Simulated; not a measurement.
## Work function of the (100) face of fcc Ni: levels of theory against measurement

Reference value: 5.17 eV (measured, temperature not stated; as tabulated in Tran et al. (2019), arXiv:1902.07811).

Question: What do PBE, PBEsol, r²SCAN give, and how far is each from the reference?

Answer: 
| level (code) | value (eV) | difference (eV) |
|---|---|---|
| PBE | 4.90 | -0.27 |
| PBEsol | 5.05 | -0.12 |
| r²SCAN | 4.95 | -0.22 |

Of the ranked levels PBEsol (-0.12 eV) comes nearest. Among them PBE (-0.27 eV) misses by most.

Computed faces are unreconstructed. Each level is taken at its own relaxed cell. The program's density-functional and Hartree–Fock values are scalar-relativistic unless marked +SOC, with PAW data made under PBE.

Differences are worked out from the printed values.

The program is a first-principles code.
